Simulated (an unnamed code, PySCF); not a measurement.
Gas-phase enthalpy of formation at 298 K, by the atomisation route, of C1CC12CC2 (SMILES; C5H8). Structures are relaxed separately at B3LYP-D3(BJ)/def2-TZVP in the unnamed code. Cores are frozen in the correlated levels unless marked. UHF or UKS for open shells. No spin-orbit coupling. Non-relativistic. Basis-set limits of correlation are two-point, X^-3; Hartree-Fock from the larger set. [CCSD(T)-MP2]/basis is that difference in the basis named. Thermal terms are rigid-rotor harmonic-oscillator values from B3LYP-D3(BJ) frequencies (PySCF) at 298.15 K and 1 atm. 1 Eh = 627.5095 kcal/mol.

| species | count | E, RI-MP2/CBS(cc-pVTZ,cc-pVQZ)+[CCSD(T)-MP2]/cc-pVTZ (unnamed code) (Eh) | E, PBE/def2-TZVPD (unnamed code) (Eh) | measured ΔHf at 0 K (kcal/mol) | H(298) - H(0) of the element (kcal/mol) |
|---|---|---|---|---|---|
| C1CC12CC2 | 1 | -194.99975 | -195.07246 | - | - |
| C atom | 5 | -37.79136 | -37.79605 | 169.98 | 0.25 |
| H atom | 8 | -0.49995 | -0.49962 | 51.63 | 1.01 |

Molecule: zero-point energy 72.01, H(298) - H(0) 3.68 kcal/mol. The route leaves out scalar relativity and anharmonic zero-point terms, the atoms' spin-orbit terms, and in the frozen-core level the core correlation. Atomic data: G2/97 table in ASE.

Measured: 44.3 kcal/mol (G2/97 table in ASE (Curtiss et al.)). This is an older compilation, not checked against later work.

Problem. Work out De, D0 and ΔHf at 0 and 298 K at both levels, and their errors against the measured value.

Solution. 
The atoms' values sum to 1262.94 (0 K) and 9.33 (thermal), in kcal/mol.
- RI-MP2/CBS(cc-pVTZ,cc-pVQZ)+[CCSD(T)-MP2]/cc-pVTZ: De = 1282.22; D0 = 1282.22 - 72.01 = 1210.21; ΔHf(0 K) = 1262.94 - 1210.21 = 52.73; ΔHf(298 K) = 52.73 + 3.68 - 9.33 = 47.08; error +2.8.
- PBE/def2-TZVPD: De = 1314.79; D0 = 1314.79 - 72.01 = 1242.78; ΔHf(0 K) = 1262.94 - 1242.78 = 20.16; ΔHf(298 K) = 20.16 + 3.68 - 9.33 = 14.51; error -29.8.
